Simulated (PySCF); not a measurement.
# C₃H₄: fields and orbitals

Aim: take C₃H₄ and compute its lowest excited states, see where an electron leaves and enters and analyse its density (charges, bond critical points, surface potential).

Method: levels as typed in each script, gas phase, geometry from GFN2-xTB; program: PySCF 2.14.0.

## Step 1: The starting structure

7 atoms, charge 0, spin multiplicity 1.

Bond lengths: C1–C2 1.293 Å, C1–H4 1.078 Å, C1–H5 1.078 Å, C2–C3 1.294 Å, C3–H6 1.078 Å, C3–H7 1.078 Å. Angles: C2–C1–H4 121.8°, C2–C1–H5 121.8°, H4–C1–H5 116.5°, C1–C2–C3 180.0°, C2–C3–H6 121.7°, C2–C3–H7 121.8°, H6–C3–H7 116.5°.

As a file:

```xyz
7
C3H4
C    -1.2935    0.0001   -0.0001
C     0.0000   -0.0003    0.0002
C     1.2935    0.0001   -0.0001
H    -1.8608    0.6481    0.6484
H    -1.8608   -0.6479   -0.6484
H     1.8608   -0.6485    0.6478
H     1.8608    0.6487   -0.6479
```

## Step 2: Excited states (PBE0/6-31+g*)

Input file input.py:

```python
import numpy as np
from pyscf import gto, scf, dft, tdscf
from pyscf.scf import atom_ks, atom_hf
from scipy.linalg import block_diag

def solve(mol, dm0=None, hcore=None):
    mf = (dft.UKS if mol.spin else dft.RKS)(mol, xc='pbe0')
    mf.grids.level = 3
    mf = mf.density_fit(auxbasis='def2-universal-jkfit')
    mf.conv_tol, mf.max_cycle = 1e-8, 80
    if hcore is not None:
        mf.get_hcore = lambda *args: hcore
    mf.kernel(dm0)
    if not mf.converged:
        mf = mf.newton().run(mf.mo_coeff, mf.mo_occ, max_cycle=30)
    assert mf.converged, 'SCF not converged'
    return mf

mol = gto.M(atom='''
C     -1.29347     0.00011    -0.00009
C     -0.00002    -0.00029     0.00018
C      1.29348     0.00010    -0.00009
H     -1.86083     0.64814     0.64839
H     -1.86083    -0.64794    -0.64842
H      1.86085    -0.64848     0.64783
H      1.86084     0.64872    -0.64786
''', basis='6-31+g*', charge=0, spin=0, verbose=4)
mf = solve(mol)
td = mf.TDDFT()
td.nstates, td.singlet, td.conv_tol = 6, True, 1e-5
td.kernel()
td.analyze()
x, y = np.array([p[0] for p in td.xy]), np.array([p[1] + 0 * p[0] for p in td.xy])
f, mu = td.oscillator_strength(), td.transition_dipole()
nto = [td.get_nto(state=i + 1, verbose=4) for i in range(len(td.e))]
# spherically averaged free atoms, for the promolecule
atm = atom_ks.get_atm_nrks(mol, xc='pbe0')
pro = block_diag(*[(atm[a[0]][2] * atm[a[0]][3]) @ atm[a[0]][2].T for a in mol._atom])
np.savez('result.npz', e=td.e, f=f, ok=td.converged, w=[n[0] for n in nto], nto=[n[1] for n in nto], x=x, y=y, c=mf.mo_coeff, occ=mf.mo_occ, eps=mf.mo_energy, pro=pro, mu=mu)
```

On the command line:

```console
$ OMP_NUM_THREADS=1 python input.py
```

What it wrote:

```text
[ENV] PYSCF_TMPDIR <dir>
[ENV] PYSCF_MAX_MEMORY 1375
[INPUT] verbose = 4
[INPUT] num. atoms = 7
[INPUT] num. electrons = 22
[INPUT] charge = 0
[INPUT] spin (= nelec alpha-beta = 2S) = 0
[INPUT] symmetry False subgroup None
[INPUT] Mole.unit = angstrom
[INPUT] Symbol           X                Y                Z      unit          X                Y                Z       unit  Magmom
[INPUT]  1 C     -1.293470000000   0.000110000000  -0.000090000000 AA   -2.444304050341   0.000207869874  -0.000170075351 Bohr   0.0
[INPUT]  2 C     -0.000020000000  -0.000290000000   0.000180000000 AA   -0.000037794522  -0.000548020576   0.000340150702 Bohr   0.0
[INPUT]  3 C      1.293480000000   0.000100000000  -0.000090000000 AA    2.444322947602   0.000188972612  -0.000170075351 Bohr   0.0
[INPUT]  4 H     -1.860830000000   0.648140000000   0.648390000000 AA   -3.516459064374   1.224807090376   1.225279521907 Bohr   0.0
[INPUT]  5 H     -1.860830000000  -0.647940000000  -0.648420000000 AA   -3.516459064374  -1.224429145151  -1.225336213690 Bohr   0.0
[INPUT]  6 H      1.860850000000  -0.648480000000   0.647830000000 AA    3.516496858897  -1.225449597258   1.224221275277 Bohr   0.0
[INPUT]  7 H      1.860840000000   0.648720000000  -0.647860000000 AA    3.516477961636   1.225903131528  -1.224277967061 Bohr   0.0

nuclear repulsion = 59.7035272177924
number of shells = 32
number of NR pGTOs = 109
number of NR cGTOs = 62
basis = 6-31+g*
ecp = {}

******** <class 'pyscf.df.df_jk.DFRKS'> ********
method = DFRKS
initial guess = minao
damping factor = 0
level_shift factor = 0
DIIS = <class 'pyscf.scf.diis.CDIIS'>
diis_start_cycle = 1
diis_space = 8
diis_damp = 0
SCF conv_tol = 1e-08
SCF conv_tol_grad = None
SCF max_cycles = 80
direct_scf = False
XC library pyscf.dft.libxc version 7.0.0
    S. Lehtola, C. Steigemann, M. J.T. Oliveira, and M. A.L. Marques.,  SoftwareX 7, 1–5 (2018)
XC functionals = pbe0
    C. Adamo and V. Barone.,  J. Chem. Phys. 110, 6158 (1999)
    M. Ernzerhof and G. E. Scuseria.,  J. Chem. Phys. 110, 5029 (1999)
radial grids:
    Treutler-Ahlrichs [JCP 102, 346 (1995); DOI:10.1063/1.469408] (M4) radial grids

becke partition: Becke, JCP 88, 2547 (1988); DOI:10.1063/1.454033
pruning grids: <function nwchem_prune at 0x789b4c97dee0>
grids dens level: 3
symmetrized grids: False
atomic radii adjust function: <function treutler_atomic_radii_adjust at 0x789b4c97e3e0>
small_rho_cutoff = 0
Set gradient conv threshold to 0.0001
Initial guess from minao.
tot grids = 81592
******** <class 'pyscf.df.df.DF'> ********
auxbasis = def2-universal-jkfit
init E= -116.790072100283
  HOMO = -0.311054739567785  LUMO = -0.058777855438528  gap/eV = 6.86480
cycle= 1 E= -116.484642833365  delta_E= 0.305  |g|= 0.275  |ddm|= 3.92
  HOMO = -0.236085635935726  LUMO = 0.0354841959498944  gap/eV = 7.38979
cycle= 2 E= -116.489406835206  delta_E= -0.00476  |g|= 0.247  |ddm|= 2.31
  HOMO = -0.285033853555719  LUMO = 0.00810002778749976  gap/eV = 7.97658
cycle= 3 E= -116.507025462211  delta_E= -0.0176  |g|= 0.00996  |ddm|= 1.33
  HOMO = -0.28277715769423  LUMO = 0.0103711617467098  gap/eV = 7.97697
cycle= 4 E= -116.507014398908  delta_E= 1.11e-05  |g|= 0.0125  |ddm|= 0.0428
  HOMO = -0.283460870285722  LUMO = 0.00974259618277839  gap/eV = 7.97847
cycle= 5 E= -116.507054249921  delta_E= -3.99e-05  |g|= 0.00102  |ddm|= 0.0162
  HOMO = -0.283512038688828  LUMO = 0.00969935754142122  gap/eV = 7.97869
cycle= 6 E= -116.50705451361  delta_E= -2.64e-07  |g|= 8.93e-05  |ddm|= 0.00299
  HOMO = -0.283513698222284  LUMO = 0.00970050563865561  gap/eV = 7.97876
cycle= 7 E= -116.507054515584  delta_E= -1.97e-09  |g|= 1.46e-05  |ddm|= 0.000338
  HOMO = -0.283511860634065  LUMO = 0.00970250031788804  gap/eV = 7.97877
Extra cycle  E= -116.507054515525  delta_E= 5.82e-11  |g|= 2.05e-05  |ddm|= 7.93e-05
converged SCF energy = -116.507054515525

******** <class 'pyscf.tdscf.rks.TDDFT'> for <class 'pyscf.df.df_jk.DFRKS'> ********
nstates = 6 singlet
deg_eia_thresh = 1.000e-03
wfnsym = None
conv_tol = 1e-05
eigh lindep = 1e-12
eigh level_shift = 0
eigh max_cycle = 100

Excitation energies (eV)
[6.01383481 6.26591229 7.18808118 7.18905978 7.32181442 7.52670844]

** Singlet excitation energies and oscillator strengths **
Excited State   1:      6.01383 eV    206.16 nm  f=0.0000
      10 -> 12        0.49399
      11 -> 13       -0.49399
Excited State   2:      6.26591 eV    197.87 nm  f=0.0000
      10 -> 12       -0.13820
      10 -> 13       -0.47616
      11 -> 12        0.47707
      11 -> 13       -0.13804
Excited State   3:      7.18808 eV    172.49 nm  f=0.0429
      11 -> 14        0.69190
Excited State   4:      7.18906 eV    172.46 nm  f=0.0430
      10 -> 14       -0.69186
Excited State   5:      7.32181 eV    169.34 nm  f=0.0000
      10 -> 13        0.49269
      11 -> 12        0.49207
Excited State   6:      7.52671 eV    164.73 nm  f=0.6793
      10 -> 12       -0.43021
      10 -> 13        0.12517
      10 -> 16        0.18866
      10 -> 20        0.10377
      11 -> 12       -0.12418
      11 -> 13       -0.43025
      11 -> 17        0.18894
      11 -> 19       -0.10386

** Transition electric dipole moments (AU) **
state          X           Y           Z        Dip. S.      Osc.
  1         0.0000     -0.0001     -0.0002      0.0000      0.0000
  2        -0.0000     -0.0004     -0.0002      0.0000      0.0000
  3        -0.0007      0.4871      0.0812      0.2439      0.0429
  4        -0.0021      0.0811     -0.4874      0.2442      0.0430
  5        -0.0020      0.0013     -0.0005      0.0000      0.0000
  6         1.9193      0.0002     -0.0006      3.6838      0.6793

** Transition velocity dipole moments (imaginary part, AU) **
state          X           Y           Z        Dip. S.      Osc.
  1         0.0000     -0.0000     -0.0000      0.0000      0.0000
  2        -0.0000     -0.0001     -0.0001      0.0000      0.0000
  3        -0.0002      0.1386      0.0231      0.0197      0.0498
  4        -0.0006      0.0231     -0.1387      0.0198      0.0499
  5        -0.0005      0.0004     -0.0002      0.0000      0.0000
  6         0.5217      0.0001     -0.0002      0.2722      0.6560

** Transition magnetic dipole moments (imaginary part, AU) **
state          X           Y           Z
  1         1.0532     -0.0000      0.0001
  2        -0.0001     -0.0004      0.0002
  3         0.0004      0.6425     -0.1064
  4        -0.0005      0.1064      0.6423
  5         0.0000      0.0021      0.0012
  6        -0.0001      0.0001      0.0003
State 1: 6.01383 eV  NTO largest component 0.5000522033198361
    occ-NTO: 0.639528 (MO #10) + 0.768580 (MO #11)
    vir-NTO: -0.668103 (MO #12) + 0.729498 (MO #13)
State 2: 6.26591 eV  NTO largest component 0.5008136607560754
    occ-NTO: 0.974097 (MO #11)
    vir-NTO: 0.990696 (MO #12)
State 3: 7.18808 eV  NTO largest component 0.9794754341130395
    occ-NTO: 0.999976 (MO #11)
    vir-NTO: 0.988588 (MO #14)
State 4: 7.18906 eV  NTO largest component 0.9793612499701552
    occ-NTO: 0.999976 (MO #10)
    vir-NTO: 0.988590 (MO #14)
State 5: 7.32181 eV  NTO largest component 0.49545291573238653
    occ-NTO: 0.836777 (MO #10) + 0.531979 (MO #11)
    vir-NTO: 0.493408 (MO #12) + 0.864199 (MO #13)
State 6: 7.52671 eV  NTO largest component 0.49506271540903307
    occ-NTO: 0.746334 (MO #10) + -0.664338 (MO #11)
    vir-NTO: -0.478642 (MO #12) + 0.760844 (MO #13) + -0.300831 (MO #17)
Spherically averaged atomic KS for {'H', 'C'}

******** <class 'pyscf.scf.atom_ks.AtomSphAverageRKS'> ********
method = AtomSphAverageRKS
initial guess = vsap
damping factor = 0
level_shift factor = 0
diis_start_cycle = 1
diis_space = 12
SCF conv_tol = 1e-09
SCF conv_tol_grad = None
SCF max_cycles = 50
direct_scf = True
direct_scf_tol = 1e-13
XC library pyscf.dft.libxc version 7.0.0
    S. Lehtola, C. Steigemann, M. J.T. Oliveira, and M. A.L. Marques.,  SoftwareX 7, 1–5 (2018)
XC functionals = pbe0
    C. Adamo and V. Barone.,  J. Chem. Phys. 110, 6158 (1999)
    M. Ernzerhof and G. E. Scuseria.,  J. Chem. Phys. 110, 5029 (1999)
radial grids:
    Treutler-Ahlrichs [JCP 102, 346 (1995); DOI:10.1063/1.469408] (M4) radial grids

becke partition: Becke, JCP 88, 2547 (1988); DOI:10.1063/1.454033
pruning grids: <function nwchem_prune at 0x789b4c97dee0>
grids dens level: 3
symmetrized grids: False
atomic radii adjust function: <function treutler_atomic_radii_adjust at 0x789b4c97e3e0>
User specified grid scheme (100, 434)
small_rho_cutoff = 0
Set gradient conv threshold to 3.16228e-05
tot grids = 24752
init E= 22.1136655899069
cycle= 1 E= 22.0622374008453  delta_E= -0.0514  |g|=    0  |ddm|= 0.661
cycle= 2 E= 22.0478343224647  delta_E= -0.0144  |g|=    0  |ddm|= 0.451
cycle= 3 E= 22.0324876242426  delta_E= -0.0153  |g|=    0  |ddm|= 0.222
cycle= 4 E= 22.0321043839283  delta_E= -0.000383  |g|=    0  |ddm|= 0.0678
cycle= 5 E= 22.0317849984727  delta_E= -0.000319  |g|=    0  |ddm|= 0.0336
cycle= 6 E= 22.0317749983324  delta_E= -1e-05  |g|=    0  |ddm|= 0.0108
cycle= 7 E= 22.0317669072255  delta_E= -8.09e-06  |g|=    0  |ddm|= 0.00538
cycle= 8 E= 22.0317666482635  delta_E= -2.59e-07  |g|=    0  |ddm|= 0.00173
cycle= 9 E= 22.0317664397253  delta_E= -2.09e-07  |g|=    0  |ddm|= 0.000864
cycle= 10 E= 22.0317664330266  delta_E= -6.7e-09  |g|=    0  |ddm|= 0.000278
cycle= 11 E= 22.0317664276363  delta_E= -5.39e-09  |g|=    0  |ddm|= 0.000139
cycle= 12 E= 22.0317664273836  delta_E= -2.53e-10  |g|=    0  |ddm|= 1.44e-05
Extra cycle  E= 22.0317664273468  delta_E= -3.68e-11  |g|=    0  |ddm|= 2.06e-05
Atomic HF for atom  C  converged. SCF energy = 22.0317664273468

******** <class 'pyscf.scf.atom_ks.AtomSphAverageRKS'> ********
method = AtomSphAverageRKS
initial guess = vsap
damping factor = 0
level_shift factor = 0
diis_start_cycle = 1
diis_space = 12
SCF conv_tol = 1e-09
SCF conv_tol_grad = None
SCF max_cycles = 50
direct_scf = True
direct_scf_tol = 1e-13
XC library pyscf.dft.libxc version 7.0.0
    S. Lehtola, C. Steigemann, M. J.T. Oliveira, and M. A.L. Marques.,  SoftwareX 7, 1–5 (2018)
XC functionals = pbe0
    C. Adamo and V. Barone.,  J. Chem. Phys. 110, 6158 (1999)
    M. Ernzerhof and G. E. Scuseria.,  J. Chem. Phys. 110, 5029 (1999)
radial grids:
    Treutler-Ahlrichs [JCP 102, 346 (1995); DOI:10.1063/1.469408] (M4) radial grids

becke partition: Becke, JCP 88, 2547 (1988); DOI:10.1063/1.454033
pruning grids: <function nwchem_prune at 0x789b4c97dee0>
grids dens level: 3
symmetrized grids: False
atomic radii adjust function: <function treutler_atomic_radii_adjust at 0x789b4c97e3e0>
User specified grid scheme (100, 434)
small_rho_cutoff = 0
Set gradient conv threshold to 3.16228e-05
tot grids = 26240
init E= 59.2762772300467
cycle= 1 E= 59.271908482319  delta_E= -0.00437  |g|=    0  |ddm|= 0.135
cycle= 2 E= 59.2719074339455  delta_E= -1.05e-06  |g|=    0  |ddm|= 0.00206
cycle= 3 E= 59.2719074330517  delta_E= -8.94e-10  |g|=    0  |ddm|= 6.02e-05
Extra cycle  E= 59.271907433051  delta_E= -7.46e-13  |g|=    0  |ddm|= 1.74e-06
Atomic HF for atom  H  converged. SCF energy = 59.271907433051
```

Run time: 35 s. Hardware: 1 thread of Intel Xeon 6975P-C (Granite Rapids), shared host; peak memory 0.42 GiB.

The free atoms at the end serve only for the promolecule density; their printed energies are not used.

## Step 3: Analysis of result.npz

Full linear response singlet states:

```
state  energy (eV)      f  leading pair's weight
   S1         6.01  0.000                   0.50
   S2         6.27  0.000                   0.50
   S3         7.19  0.043                   0.98
   S4         7.19  0.043                   0.98
   S5         7.32  0.000                   0.49
   S6         7.53  0.679                   0.49
```

(Part 1 of 3 ends here.)
